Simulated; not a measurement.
# B2H2 (triplet): trial inputs and their diagnosis at scale of all distances = 1.100

2 inputs are run for B2H2 (triplet) as typed; the log has to tell whether the result can be used and what must change.

Program: an electronic-structure code, Gaussian basis. Level of theory: the settings change from run to run. These are calculated values, not measurements.

19 further runs of the same task are left out: 2 for a mislabelled method, 13 that didn't finish, 4 set aside as unsound or not needed.

## (1) The system

The geometry derives from a PBE0/def2-TZVP stationary point (not a proven minimum). All distances are scaled together.

4 atoms, charge 0, spin multiplicity 3.

Atoms are counted from 1 here; the program's logs count them from 0.

Bond lengths: B1–B2 1.744 Å, B1–H3 1.317 Å, B1–H4 1.317 Å. Angles: B2–B1–H3 118.9°, B2–B1–H4 118.9°, H3–B1–H4 122.2°.

Geometry (Å):

```xyz
4

B     0.00000    0.00000    0.74319
B     0.00000    0.00000   -1.00040
H     0.00000    1.15265    1.37939
H     0.00000   -1.15265    1.37939
```

## (2) Try 1

Input file in.yaml:

```yaml
crystal:
  periodic: [false, false, false]
  atoms:
    - {symbol: B, position_ang: [0.000000, 0.000000, 0.743191]}
    - {symbol: B, position_ang: [0.000000, 0.000000, -1.000399]}
    - {symbol: H, position_ang: [0.000000, 1.152655, 1.379389]}
    - {symbol: H, position_ang: [0.000000, -1.152655, 1.379389]}
basis:
  gaussian: {orbitals: "6-31++G**"}
magnetization: {spin_polarized: false, initial_magnetization: 2}
hamiltonian: {xc: pbe0}
correlation: {method: fic_mrcisd_q, electrons: outside_noble_gas, active_space: {window: {electrons: 4, orbitals: 4}}}
```

Launch:

```bash
$ dft run in.yaml --threads 1 --pin off --events-out ev --progress --plain --max-ram 2393MiB
```

What it wrote:

```text
Error: invalid value for `correlation.active_space`: it starts from restricted Hartree–Fock orbitals; set hamiltonian.xc: hf without magnetization.spin_polarized
```

Wall time 0.03 s (1 thread of Arm Neoverse V1, shared host).

**Diagnosis.** The run was refused. An active space is asked on a functional's orbitals. To mend it, start from Hartree-Fock.

## (3) Try 2

Input file in.yaml:

```yaml
crystal:
  periodic: [false, false, false]
  atoms:
    - {symbol: B, position_ang: [0.000000, 0.000000, 0.393297]}
    - {symbol: B, position_ang: [0.000000, 0.000000, -0.529411]}
    - {symbol: H, position_ang: [0.000000, 0.609985, 0.729973]}
    - {symbol: H, position_ang: [0.000000, -0.609985, 0.729973]}
basis:
  gaussian: {orbitals: cc-pVDZ}
magnetization: {spin_polarized: false, initial_magnetization: 2}
correlation: {method: bccd_t, electrons: valence}
scf: {lower_state_search: full}
output: {forces: true}
```

Launched as before.

What it wrote (excerpt; [...] marks lines left out):

```text
Functional definition: HF
  name "HF"
  cite "Fock, Z. Phys. 61, 126 (1930) doi:10.1007/BF01340294"
  parent pbe
[...]
350 factors; integrals over basis functions are off by at most 2.7e-4 eV
[...]
mean field -1335.97065189 eV, -49.0960159035 hartree, gradient 2.9e-6 eV, S^2 2.000000; 8 other end points of the search recorded, 0 dependent functions left out
[...]
determinant -1335.97065189 eV, -49.0960159035 hartree, with singles and doubles -1340.00486502 eV, -49.2442705015 hartree
determinant -1333.90459335 eV, -49.0200896527 hartree, with singles and doubles -1338.20575191 eV, -49.1781543141 hartree
2 core orbitals not correlated: weight in the atoms' cores, before any rotation towards them, 1.000 or more for the frozen orbitals, at most 0.000 for the correlated occupied ones
reference -1335.97065189 eV, -49.0960159035 hartree; 5, 3 occupied and 31, 33 virtual orbitals, 350 factors
second order -3.29027469 eV of doubles, -0.06275655 eV of singles
cycle   1  -4.03845143 eV  change   -1.9e-1 eV  update   1.6e-2
[...]
cycle  11  -4.04833742 eV  change   -1.3e-7 eV  update   2.9e-7
perturbative correction -0.10589679 eV, -0.0038916351 hartree
[...]
Total energy: -1340.12488610 eV, -49.2486811950 hartree
Atom 0 at     0.000000     0.000000     0.393297 Å, force    -0.000000    -0.000000    40.688678 eV/Å
Atom 1 at     0.000000     0.000000    -0.529411 Å, force    -0.000000     0.000000   -92.110026 eV/Å
Atom 2 at     0.000000     0.609985     0.729973 Å, force     0.000000    43.463506    25.710674 eV/Å
Atom 3 at     0.000000    -0.609985     0.729973 Å, force     0.000000   -43.463505    25.710674 eV/Å
Dipole moment:     0.000000    -0.000000     0.064558 e Å
```

It took 2.7 s on 1 thread of Arm Neoverse V1, shared host.

What is wrong: The run converged, which proves nothing about the input. The coordinates are scaled by the bohr-ångström factor. The shortest distance is 0.70 Å, against 1.32 Å in the geometry of step 1. Its energy belongs to another geometry. Cure: restore the coordinates in ångström.

## (4) How the runs ended

```tsv
try	level	ended	cause	time
1	MRCISD+Q(4,4)/6-31++G**	refused	an active space is asked on a functional's orbitals	0.03 s
2	BCCD(T) on ROHF/cc-pVDZ	converged	the coordinates are scaled by the bohr-ångström factor	2.7 s
```

1 refused, 1 converged. The input that converges on a wrong geometry or spin is the dangerous one: no error points at it, so geometry and ⟨S²⟩ have to be checked.
